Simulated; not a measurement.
# BSiNH (quartet): PBE, BLYP, r2SCAN, B97M-V, PBE0, B3LYP over vertical spin and charge gaps, def2-QZVPP

Aim: run BSiNH (quartet) with these functionals over vertical spin and charge gaps, and hold them against the top wave-function level at the same points.

Method: def2-QZVPP, all electrons in the functionals; program: unnamed code, Gaussian basis.

To be run: PBE, BLYP, r2SCAN, B97M-V, PBE0, B3LYP, at charge 0, quartet; charge 0, doublet; charge 0, sextet; charge 1, triplet; charge 1, quintet.

5 further runs of the same task are left out: 1 that didn't finish, 4 set aside as unsound or not needed. Runs told in other sessions of the task aren't counted.

### Step 1. The system

The geometry is a PBE0/def2-TZVP stationary point (not a proven minimum).

4 atoms, charge 0, spin multiplicity 4.

Atoms are counted from 1 here; the program's logs count them from 0.

Bond lengths: B1–Si2 1.920 Å, Si2–N3 1.668 Å, Si2–H4 1.486 Å. Angles: B1–Si2–N3 121.8°, B1–Si2–H4 115.6°, N3–Si2–H4 122.6°.

No dispersion term is added; B97M-V holds VV10 nonlocal correlation. B3LYP takes the VWN-RPA correlation.

The geometry shown and the zero of energy belong to the point charge 0, quartet. The yardstick, UCCSD(T), and other wave-function levels (R restricted, U unrestricted, valence and pair active spaces) come from earlier runs.

### Step 2. PBE, charge 0, quartet

File in.yaml:

```yaml
crystal:
  periodic: [false, false, false]
  atoms:
    - {symbol: B, position_ang: [0.000000, -0.564500, 1.717940]}
    - {symbol: Si, position_ang: [0.000000, 0.370053, 0.040934]}
    - {symbol: N, position_ang: [0.000000, -0.439646, -1.417676]}
    - {symbol: H, position_ang: [0.000000, 1.852957, 0.133591]}
basis:
  gaussian: {orbitals: "def2-QZVPP.json"}
magnetization: {spin_polarized: true, initial_magnetization: 3}
hamiltonian: {xc: {name: PBE}}
output: {orbitals: {seedname: orbitals}}
```

Started as:

```
dft run in.yaml --threads 1 --pin off --events-out ev --progress --plain --max-ram 2393MiB
```

Output (excerpt; [...] marks lines left out):

```text
Functional definition: PBE
  name "PBE"
  cite "Perdew, Burke & Ernzerhof, Phys. Rev. Lett. 77, 3865 (1996) doi:10.1103/PhysRevLett.77.3865"
  parent pbe
[...]
783 factors; their error is unknown
[...]
mean field -10047.08666582 eV, -369.2236248090 hartree, gradient 6.0e-6 eV, S^2 3.774934; 11 other end points of the search recorded, 0 dependent functions left out
reference -10047.08671009 eV, -369.2236264359 hartree; 15, 12 occupied and 199, 202 virtual orbitals, 783 factors
Total energy: -10047.08671009 eV, -369.2236264359 hartree
```

Run time: 30 s. Hardware: 1 thread of Arm Neoverse V2, shared host; peak memory 0.47 GiB.

From the report: ⟨S²⟩ of the determinant 3.775 (pure quartet: 3.75).

### Step 3. PBE, charge 0, doublet

in.yaml: that of step 2 with these lines changed.

```diff
@@ -9,3 +9,3 @@
   gaussian: {orbitals: "def2-QZVPP.json"}
-magnetization: {spin_polarized: true, initial_magnetization: 3}
+magnetization: {spin_polarized: true, initial_magnetization: 1}
 hamiltonian: {xc: {name: PBE}}
```

Launched as before.

Output (excerpt; [...] marks lines left out):

```text
Functional definition: PBE
  name "PBE"
  cite "Perdew, Burke & Ernzerhof, Phys. Rev. Lett. 77, 3865 (1996) doi:10.1103/PhysRevLett.77.3865"
  parent pbe
[...]
783 factors; their error is unknown
[...]
mean field -10047.33855860 eV, -369.2328816979 hartree, gradient 6.2e-6 eV, S^2 1.076874; 13 other end points of the search recorded, 0 dependent functions left out
reference -10047.33860102 eV, -369.2328832569 hartree; 14, 13 occupied and 200, 201 virtual orbitals, 783 factors
Total energy: -10047.33860102 eV, -369.2328832569 hartree
```

Run time: 45 s. Hardware: 1 thread of Arm Neoverse V2, shared host; peak memory 0.54 GiB.

From the report: ⟨S²⟩ of the determinant 1.077 (pure doublet: 0.75).

From charge 0, quartet: -5.8 kcal/mol.

### Step 4. PBE, charge 0, sextet

in.yaml: that of step 3 with these lines changed.

```diff
@@ -9,3 +9,3 @@
   gaussian: {orbitals: "def2-QZVPP.json"}
-magnetization: {spin_polarized: true, initial_magnetization: 1}
+magnetization: {spin_polarized: true, initial_magnetization: 5}
 hamiltonian: {xc: {name: PBE}}
```

Launched as before.

Output (excerpt; [...] marks lines left out):

```text
Functional definition: PBE
  name "PBE"
  cite "Perdew, Burke & Ernzerhof, Phys. Rev. Lett. 77, 3865 (1996) doi:10.1103/PhysRevLett.77.3865"
  parent pbe
[...]
783 factors; their error is unknown
[...]
mean field -10045.18294906 eV, -369.1536645084 hartree, gradient 4.6e-5 eV, S^2 8.755818; 4 other end points of the search recorded, 0 dependent functions left out
reference -10045.18299693 eV, -369.1536662677 hartree; 16, 11 occupied and 198, 203 virtual orbitals, 783 factors
Total energy: -10045.18299693 eV, -369.1536662677 hartree
```

Wall time 11 s (1 thread of Arm Neoverse V2, shared host); peak memory 0.4 GiB.

From the report: ⟨S²⟩ of the determinant 8.756 (pure sextet: 8.75).

From charge 0, quartet: +43.9 kcal/mol.

### Step 5. PBE, charge 1, triplet

in.yaml: that of step 4 with these lines changed.

```diff
@@ -9,3 +9,4 @@
   gaussian: {orbitals: "def2-QZVPP.json"}
-magnetization: {spin_polarized: true, initial_magnetization: 5}
+total_charge: 1
+magnetization: {spin_polarized: true, initial_magnetization: 2}
 hamiltonian: {xc: {name: PBE}}
```

Same command.

Output (excerpt; [...] marks lines left out):

```text
Functional definition: PBE
  name "PBE"
  cite "Perdew, Burke & Ernzerhof, Phys. Rev. Lett. 77, 3865 (1996) doi:10.1103/PhysRevLett.77.3865"
  parent pbe
[...]
783 factors; their error is unknown
[...]
mean field -10038.26982794 eV, -368.8996119930 hartree, gradient 2.3e-5 eV, S^2 2.102033; 11 other end points of the search recorded, 0 dependent functions left out
reference -10038.26987254 eV, -368.8996136320 hartree; 14, 12 occupied and 200, 202 virtual orbitals, 783 factors
Total energy: -10038.26987254 eV, -368.8996136320 hartree
```

Wall time 33 s (1 thread of Arm Neoverse V2, shared host); peak memory 0.52 GiB.

From the report: ⟨S²⟩ of the determinant 2.102 (pure triplet: 2.00).

From charge 0, quartet: +203.3 kcal/mol.

### Step 6. PBE, charge 1, quintet

in.yaml: that of step 5 with these lines changed.

```diff
@@ -10,3 +10,3 @@
 total_charge: 1
-magnetization: {spin_polarized: true, initial_magnetization: 2}
+magnetization: {spin_polarized: true, initial_magnetization: 4}
 hamiltonian: {xc: {name: PBE}}
```

Launched as before.

Output (excerpt; [...] marks lines left out):

```text
Functional definition: PBE
  name "PBE"
  cite "Perdew, Burke & Ernzerhof, Phys. Rev. Lett. 77, 3865 (1996) doi:10.1103/PhysRevLett.77.3865"
  parent pbe
[...]
783 factors; their error is unknown
[...]
mean field -10037.41748124 eV, -368.8682888295 hartree, gradient 2.3e-5 eV, S^2 6.005928; 10 other end points of the search recorded, 0 dependent functions left out
reference -10037.41752858 eV, -368.8682905692 hartree; 15, 11 occupied and 199, 203 virtual orbitals, 783 factors
Total energy: -10037.41752858 eV, -368.8682905692 hartree
```

Run time: 24 s. Hardware: 1 thread of Arm Neoverse V2, shared host; peak memory 0.44 GiB.

From the report: ⟨S²⟩ of the determinant 6.006 (pure quintet: 6.00).

From charge 0, quartet: +223.0 kcal/mol.

### Step 7. BLYP, charge 0, quartet

in.yaml: that of step 6 with these lines changed.

```diff
@@ -9,5 +9,3 @@
   gaussian: {orbitals: "def2-QZVPP.json"}
-total_charge: 1
-magnetization: {spin_polarized: true, initial_magnetization: 4}
-hamiltonian: {xc: {name: PBE}}
-output: {orbitals: {seedname: orbitals}}
+magnetization: {spin_polarized: true, initial_magnetization: 3}
+hamiltonian: {xc: {name: BLYP}}
```

The command is unchanged.

Output (excerpt; [...] marks lines left out):

```text
Functional definition: BLYP
  name "BLYP"
  cite "Becke, Phys. Rev. A 38, 3098 (1988) doi:10.1103/PhysRevA.38.3098"
  cite "Lee, Yang & Parr, Phys. Rev. B 37, 785 (1988) doi:10.1103/PhysRevB.37.785"
[...]
783 factors; their error is unknown
[...]
mean field -10053.58102835 eV, -369.4622882300 hartree, gradient 7.3e-6 eV, S^2 3.773110; 13 other end points of the search recorded, 0 dependent functions left out
reference -10053.58133346 eV, -369.4622994425 hartree; 15, 12 occupied and 199, 202 virtual orbitals, 783 factors
Total energy: -10053.58133346 eV, -369.4622994425 hartree
```

It took 35 s on 1 thread of Arm Neoverse V2, shared host; peak memory 0.48 GiB.

From the report: ⟨S²⟩ of the determinant 3.773 (pure quartet: 3.75).

### Step 8. BLYP, charge 0, doublet

in.yaml: that of step 7 with these lines changed.

```diff
@@ -9,3 +9,3 @@
   gaussian: {orbitals: "def2-QZVPP.json"}
-magnetization: {spin_polarized: true, initial_magnetization: 3}
+magnetization: {spin_polarized: true, initial_magnetization: 1}
 hamiltonian: {xc: {name: BLYP}}
```

The command is unchanged.

Output (excerpt; [...] marks lines left out):

```text
Functional definition: BLYP
  name "BLYP"
  cite "Becke, Phys. Rev. A 38, 3098 (1988) doi:10.1103/PhysRevA.38.3098"
  cite "Lee, Yang & Parr, Phys. Rev. B 37, 785 (1988) doi:10.1103/PhysRevB.37.785"
[...]
783 factors; their error is unknown
[...]
mean field -10053.95180512 eV, -369.4759140248 hartree, gradient 9.0e-6 eV, S^2 1.005538; 12 other end points of the search recorded, 0 dependent functions left out
reference -10053.95210863 eV, -369.4759251785 hartree; 14, 13 occupied and 200, 201 virtual orbitals, 783 factors
Total energy: -10053.95210863 eV, -369.4759251785 hartree
```

It took 45 s on 1 thread of Arm Neoverse V2, shared host; peak memory 0.53 GiB.

From the report: ⟨S²⟩ of the determinant 1.006 (pure doublet: 0.75).

From charge 0, quartet: -8.6 kcal/mol.

### Step 9. BLYP, charge 0, sextet

in.yaml: that of step 8 with these lines changed.

```diff
@@ -9,3 +9,3 @@
   gaussian: {orbitals: "def2-QZVPP.json"}
-magnetization: {spin_polarized: true, initial_magnetization: 1}
+magnetization: {spin_polarized: true, initial_magnetization: 5}
 hamiltonian: {xc: {name: BLYP}}
```

Same command.

Output (excerpt; [...] marks lines left out):

```text
Functional definition: BLYP
  name "BLYP"
  cite "Becke, Phys. Rev. A 38, 3098 (1988) doi:10.1103/PhysRevA.38.3098"
  cite "Lee, Yang & Parr, Phys. Rev. B 37, 785 (1988) doi:10.1103/PhysRevB.37.785"
[...]
783 factors; their error is unknown
[...]
mean field -10051.43346522 eV, -369.3833667407 hartree, gradient 3.1e-5 eV, S^2 8.755616; 4 other end points of the search recorded, 0 dependent functions left out
reference -10051.43377040 eV, -369.3833779556 hartree; 16, 11 occupied and 198, 203 virtual orbitals, 783 factors
Total energy: -10051.43377040 eV, -369.3833779556 hartree
```

Wall time 13 s (1 thread of Arm Neoverse V2, shared host); peak memory 0.4 GiB.

From the report: ⟨S²⟩ of the determinant 8.756 (pure sextet: 8.75).

From charge 0, quartet: +49.5 kcal/mol.

### Step 10. BLYP, charge 1, triplet

in.yaml: that of step 9 with these lines changed.

```diff
@@ -9,3 +9,4 @@
   gaussian: {orbitals: "def2-QZVPP.json"}
-magnetization: {spin_polarized: true, initial_magnetization: 5}
+total_charge: 1
+magnetization: {spin_polarized: true, initial_magnetization: 2}
 hamiltonian: {xc: {name: BLYP}}
```

The command is unchanged.

Output (excerpt; [...] marks lines left out):

```text
Functional definition: BLYP
  name "BLYP"
  cite "Becke, Phys. Rev. A 38, 3098 (1988) doi:10.1103/PhysRevA.38.3098"
  cite "Lee, Yang & Parr, Phys. Rev. B 37, 785 (1988) doi:10.1103/PhysRevB.37.785"
[...]
783 factors; their error is unknown
[...]
mean field -10044.98439897 eV, -369.1463679273 hartree, gradient 9.2e-6 eV, S^2 2.081385; 11 other end points of the search recorded, 0 dependent functions left out
reference -10044.98471864 eV, -369.1463796749 hartree; 14, 12 occupied and 200, 202 virtual orbitals, 783 factors
Total energy: -10044.98471864 eV, -369.1463796749 hartree
```

Run time: 45 s. Hardware: 1 thread of Arm Neoverse V2, shared host; peak memory 0.52 GiB.

From the report: ⟨S²⟩ of the determinant 2.081 (pure triplet: 2.00).

From charge 0, quartet: +198.2 kcal/mol.

### Step 11. BLYP, charge 1, quintet

in.yaml: that of step 10 with these lines changed.

```diff
@@ -10,3 +10,3 @@
 total_charge: 1
-magnetization: {spin_polarized: true, initial_magnetization: 2}
+magnetization: {spin_polarized: true, initial_magnetization: 4}
 hamiltonian: {xc: {name: BLYP}}
```

Same command.

Output (excerpt; [...] marks lines left out):

```text
Functional definition: BLYP
  name "BLYP"
  cite "Becke, Phys. Rev. A 38, 3098 (1988) doi:10.1103/PhysRevA.38.3098"
  cite "Lee, Yang & Parr, Phys. Rev. B 37, 785 (1988) doi:10.1103/PhysRevB.37.785"
[...]
783 factors; their error is unknown
[...]
mean field -10043.98338686 eV, -369.1095814108 hartree, gradient 3.5e-5 eV, S^2 6.005560; 10 other end points of the search recorded, 0 dependent functions left out
reference -10043.98370224 eV, -369.1095930007 hartree; 15, 11 occupied and 199, 203 virtual orbitals, 783 factors
Total energy: -10043.98370224 eV, -369.1095930007 hartree
```

It took 29 s on 1 thread of Arm Neoverse V2, shared host; peak memory 0.44 GiB.

From the report: ⟨S²⟩ of the determinant 6.006 (pure quintet: 6.00).

From charge 0, quartet: +221.3 kcal/mol.

### Step 12. r2SCAN, charge 0, quartet

in.yaml: that of step 11 with these lines changed.

```diff
@@ -9,4 +9,3 @@
   gaussian: {orbitals: "def2-QZVPP.json"}
-total_charge: 1
-magnetization: {spin_polarized: true, initial_magnetization: 4}
-hamiltonian: {xc: {name: BLYP}}
+magnetization: {spin_polarized: true, initial_magnetization: 3}
+hamiltonian: {xc: {name: r2SCAN}}
```

Launched as before.

Output (excerpt; [...] marks lines left out):

```text
Functional definition: r2SCAN
  name "r2SCAN"
  cite "Furness, Kaplan, Ning, Perdew & Sun, J. Phys. Chem. Lett. 11, 8208 (2020) doi:10.1021/acs.jpclett.0c02405"
  cite "Furness, Kaplan, Ning, Perdew & Sun, J. Phys. Chem. Lett. 11, 9248 (2020) doi:10.1021/acs.jpclett.0c03077"
  parent r2scan
[...]
783 factors; their error is unknown
[...]
mean field -10052.12572383 eV, -369.4088067751 hartree, gradient 4.8e-6 eV, S^2 3.811223; 4 other end points of the search recorded, 0 dependent functions left out
reference -10052.12574243 eV, -369.4088074588 hartree; 15, 12 occupied and 199, 202 virtual orbitals, 783 factors
Total energy: -10052.12574243 eV, -369.4088074588 hartree
```

It took 37 s on 1 thread of Arm Neoverse V2, shared host; peak memory 0.51 GiB.

From the report: ⟨S²⟩ of the determinant 3.811 (pure quartet: 3.75).

### Step 13. r2SCAN, charge 0, doublet

in.yaml: that of step 12 with these lines changed.

```diff
@@ -9,3 +9,3 @@
   gaussian: {orbitals: "def2-QZVPP.json"}
-magnetization: {spin_polarized: true, initial_magnetization: 3}
+magnetization: {spin_polarized: true, initial_magnetization: 1}
 hamiltonian: {xc: {name: r2SCAN}}
```

The command is unchanged.

Output (excerpt; [...] marks lines left out):

```text
Functional definition: r2SCAN
  name "r2SCAN"
  cite "Furness, Kaplan, Ning, Perdew & Sun, J. Phys. Chem. Lett. 11, 8208 (2020) doi:10.1021/acs.jpclett.0c02405"
  cite "Furness, Kaplan, Ning, Perdew & Sun, J. Phys. Chem. Lett. 11, 9248 (2020) doi:10.1021/acs.jpclett.0c03077"
  parent r2scan
[...]
783 factors; their error is unknown
[...]
mean field -10052.12436923 eV, -369.4087569945 hartree, gradient 4.5e-6 eV, S^2 1.515520; 17 other end points of the search recorded, 0 dependent functions left out
reference -10052.12438739 eV, -369.4087576620 hartree; 14, 13 occupied and 200, 201 virtual orbitals, 783 factors
Total energy: -10052.12438739 eV, -369.4087576620 hartree
```

Run time: 2.6 min. Hardware: 1 thread of Arm Neoverse V2, shared host; peak memory 0.6 GiB.

From the report: ⟨S²⟩ of the determinant 1.516 (pure doublet: 0.75). The determinant of r2SCAN (⟨S²⟩ 1.52) is far from a pure spin state, so its energy mixes those of several spin states; that is harmless only where they are near-degenerate.

From charge 0, quartet: 0.0 kcal/mol.

### Step 14. r2SCAN, charge 0, sextet

in.yaml: that of step 13 with these lines changed.

```diff
@@ -9,3 +9,3 @@
   gaussian: {orbitals: "def2-QZVPP.json"}
-magnetization: {spin_polarized: true, initial_magnetization: 1}
+magnetization: {spin_polarized: true, initial_magnetization: 5}
 hamiltonian: {xc: {name: r2SCAN}}
```

Launched as before.

Output (excerpt; [...] marks lines left out):

```text
Functional definition: r2SCAN
  name "r2SCAN"
  cite "Furness, Kaplan, Ning, Perdew & Sun, J. Phys. Chem. Lett. 11, 8208 (2020) doi:10.1021/acs.jpclett.0c02405"
  cite "Furness, Kaplan, Ning, Perdew & Sun, J. Phys. Chem. Lett. 11, 9248 (2020) doi:10.1021/acs.jpclett.0c03077"
  parent r2scan
[...]
783 factors; their error is unknown
[...]
mean field -10050.41935206 eV, -369.3460987693 hartree, gradient 2.9e-5 eV, S^2 8.761720; 1 other end points of the search recorded, 0 dependent functions left out
reference -10050.41937177 eV, -369.3460994935 hartree; 16, 11 occupied and 198, 203 virtual orbitals, 783 factors
Total energy: -10050.41937177 eV, -369.3460994935 hartree
```

Wall time 13 s (1 thread of Arm Neoverse V2, shared host); peak memory 0.42 GiB.

From the report: ⟨S²⟩ of the determinant 8.762 (pure sextet: 8.75).

From charge 0, quartet: +39.3 kcal/mol.

### Step 15. r2SCAN, charge 1, triplet

in.yaml: that of step 14 with these lines changed.

```diff
@@ -9,3 +9,4 @@
   gaussian: {orbitals: "def2-QZVPP.json"}
-magnetization: {spin_polarized: true, initial_magnetization: 5}
+total_charge: 1
+magnetization: {spin_polarized: true, initial_magnetization: 2}
 hamiltonian: {xc: {name: r2SCAN}}
```

Launched as before.

Output (excerpt; [...] marks lines left out):

```text
Functional definition: r2SCAN
  name "r2SCAN"
  cite "Furness, Kaplan, Ning, Perdew & Sun, J. Phys. Chem. Lett. 11, 8208 (2020) doi:10.1021/acs.jpclett.0c02405"
  cite "Furness, Kaplan, Ning, Perdew & Sun, J. Phys. Chem. Lett. 11, 9248 (2020) doi:10.1021/acs.jpclett.0c03077"
  parent r2scan
[...]
783 factors; their error is unknown
[...]
mean field -10043.15651843 eV, -369.0791945564 hartree, gradient 3.0e-5 eV, S^2 2.370733; 11 other end points of the search recorded, 0 dependent functions left out
reference -10043.15653441 eV, -369.0791951435 hartree; 14, 12 occupied and 200, 202 virtual orbitals, 783 factors
Total energy: -10043.15653441 eV, -369.0791951435 hartree
```

Run time: 1.7 min. Hardware: 1 thread of Arm Neoverse V2, shared host; peak memory 0.56 GiB.

From the report: ⟨S²⟩ of the determinant 2.371 (pure triplet: 2.00).

From charge 0, quartet: +206.8 kcal/mol.

### Step 16. r2SCAN, charge 1, quintet

in.yaml: that of step 15 with these lines changed.

```diff
@@ -10,3 +10,3 @@
 total_charge: 1
-magnetization: {spin_polarized: true, initial_magnetization: 2}
+magnetization: {spin_polarized: true, initial_magnetization: 4}
 hamiltonian: {xc: {name: r2SCAN}}
```

Launched as before.

Output (excerpt; [...] marks lines left out):

```text
Functional definition: r2SCAN
  name "r2SCAN"
  cite "Furness, Kaplan, Ning, Perdew & Sun, J. Phys. Chem. Lett. 11, 8208 (2020) doi:10.1021/acs.jpclett.0c02405"
  cite "Furness, Kaplan, Ning, Perdew & Sun, J. Phys. Chem. Lett. 11, 9248 (2020) doi:10.1021/acs.jpclett.0c03077"
  parent r2scan
[...]
783 factors; their error is unknown
[...]
mean field -10042.60075258 eV, -369.0587705381 hartree, gradient 4.6e-5 eV, S^2 6.012498; 4 other end points of the search recorded, 0 dependent functions left out
reference -10042.60076932 eV, -369.0587711532 hartree; 15, 11 occupied and 199, 203 virtual orbitals, 783 factors
Total energy: -10042.60076932 eV, -369.0587711532 hartree
```

It took 36 s on 1 thread of Arm Neoverse V2, shared host; peak memory 0.51 GiB.

From the report: ⟨S²⟩ of the determinant 6.012 (pure quintet: 6.00).

From charge 0, quartet: +219.7 kcal/mol.

### Step 17. B97M-V, charge 0, quartet

in.yaml: that of step 16 with these lines changed.

```diff
@@ -9,4 +9,3 @@
   gaussian: {orbitals: "def2-QZVPP.json"}
-total_charge: 1
-magnetization: {spin_polarized: true, initial_magnetization: 4}
-hamiltonian: {xc: {name: r2SCAN}}
+magnetization: {spin_polarized: true, initial_magnetization: 3}
+hamiltonian: {xc: {name: B97M-V}}
```

Same command.

Output (excerpt; [...] marks lines left out):

```text
Functional definition: B97M-V
  name "B97M-V"
  cite "Mardirossian & Head-Gordon, J. Chem. Phys. 142, 074111 (2015) doi:10.1063/1.4907719"
  cite "Becke, J. Chem. Phys. 107, 8554 (1997) doi:10.1063/1.475007"
  cite "Vydrov & Van Voorhis, J. Chem. Phys. 133, 244103 (2010) doi:10.1063/1.3521275"
  # Of w^i u^j: cxij and so on, Table III.
[...]
  gx(w, u) = cx00 + cx01*u + cx02*u^2 + (cx10 + cx11*u)*w
[...]
  gos(w, u) = cos00 + cos01*u + cos03*u^3 + cos10*w + cos32*w^3*u^2
[...]
      + integral(e_c_pw_mod_opposite_spin*gos(b97_w_opposite, b97_u_opposite)) + vv10(b, c)
783 factors; their error is unknown
[...]
mean field -10051.96043026 eV, -369.4027323487 hartree, gradient 1.5e-5 eV, S^2 3.792651; 12 other end points of the search recorded, 0 dependent functions left out
reference -10051.96049463 eV, -369.4027347142 hartree; 15, 12 occupied and 199, 202 virtual orbitals, 783 factors
Total energy: -10051.96049463 eV, -369.4027347142 hartree
```

Run time: 93 s. Hardware: 1 thread of Arm Neoverse V2, shared host; peak memory 0.57 GiB.

From the report: ⟨S²⟩ of the determinant 3.793 (pure quartet: 3.75).

### Step 18. B97M-V, charge 0, doublet

in.yaml: that of step 17 with these lines changed.

```diff
@@ -9,3 +9,3 @@
   gaussian: {orbitals: "def2-QZVPP.json"}
-magnetization: {spin_polarized: true, initial_magnetization: 3}
+magnetization: {spin_polarized: true, initial_magnetization: 1}
 hamiltonian: {xc: {name: B97M-V}}
```

Launched as before.

Output (excerpt; [...] marks lines left out):

```text
Functional definition: B97M-V
  name "B97M-V"
  cite "Mardirossian & Head-Gordon, J. Chem. Phys. 142, 074111 (2015) doi:10.1063/1.4907719"
  cite "Becke, J. Chem. Phys. 107, 8554 (1997) doi:10.1063/1.475007"
  cite "Vydrov & Van Voorhis, J. Chem. Phys. 133, 244103 (2010) doi:10.1063/1.3521275"
  # Of w^i u^j: cxij and so on, Table III.
[...]
  gx(w, u) = cx00 + cx01*u + cx02*u^2 + (cx10 + cx11*u)*w
[...]
  gos(w, u) = cos00 + cos01*u + cos03*u^3 + cos10*w + cos32*w^3*u^2
[...]
      + integral(e_c_pw_mod_opposite_spin*gos(b97_w_opposite, b97_u_opposite)) + vv10(b, c)
783 factors; their error is unknown
[...]
mean field -10052.03269774 eV, -369.4053881293 hartree, gradient 7.2e-6 eV, S^2 1.200213; 11 other end points of the search recorded, 0 dependent functions left out
reference -10052.03276038 eV, -369.4053904316 hartree; 14, 13 occupied and 200, 201 virtual orbitals, 783 factors
Total energy: -10052.03276038 eV, -369.4053904316 hartree
```

It took 3.4 min on 1 thread of Arm Neoverse V2, shared host; peak memory 0.69 GiB.

From the report: ⟨S²⟩ of the determinant 1.200 (pure doublet: 0.75).

From charge 0, quartet: -1.7 kcal/mol.

(Part 1 of 2 ends here.)
